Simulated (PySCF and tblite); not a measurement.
C₅H₁₂O, numbered as in [CH3:1][O:2][C:3]([CH3:4])([CH3:5])[CH3:6].

Geometries PBE0-D3(BJ)/def2-SVP; weights from PBE0-D3(BJ)/def2-TZVP (IEF-PCM, chloroform) energies and GFN2-xTB thermal corrections, with symmetry numbers and mirror pairs. Conformers within 3 kcal/mol (GFN2-xTB free energy) were kept, 8 at most. GIAO shieldings: wB97X-D/pcSseg-1 (IEF-PCM, chloroform). Shifts are against TMS (¹H), TMS (¹³C) at the same level. Programs: PySCF with density fitting and tblite.

Torsions listed: C1–O2–C3–C4.

| conformer | shape | weight % | dipole D |
| --- | --- | --- | --- |
| 1 | -177° | 100.0 | 1.50 |

Problem. How do the computed shifts compare with measured ones?

Solution. 
```json
{"nucleus": "¹³C", "signal": "C1", "leading conformer": "50.4", "average": "50.4", "measured": "49.4", "medium": "not stated per compound (mostly CDCl3 or CCl4)"}
{"nucleus": "¹³C", "signal": "C3", "leading conformer": "71.6", "average": "71.6", "measured": "72.7", "medium": "not stated per compound (mostly CDCl3 or CCl4)"}
{"nucleus": "¹³C", "signal": "C4/C5/C6", "leading conformer": "28.5", "average": "28.5", "measured": "27", "medium": "not stated per compound (mostly CDCl3 or CCl4)"}
```

Measured values: Pretsch, Buehlmann, Badertscher, Structure Determination of Organic Compounds, 4th ed. (2009); RSC Adv. 2025, Origin of 13C NMR chemical shifts elucidated based on molecular orbital theory (ESI). Mean difference for ¹³C: 0.47 ppm, scatter 1.13 ppm. The computed shifts are unscaled and lack vibrational corrections.

Run time: the calculation behind this (18 atoms in its input) took 79 s (wall time) on one thread of Arm Neoverse V2. The host was shared with other jobs.
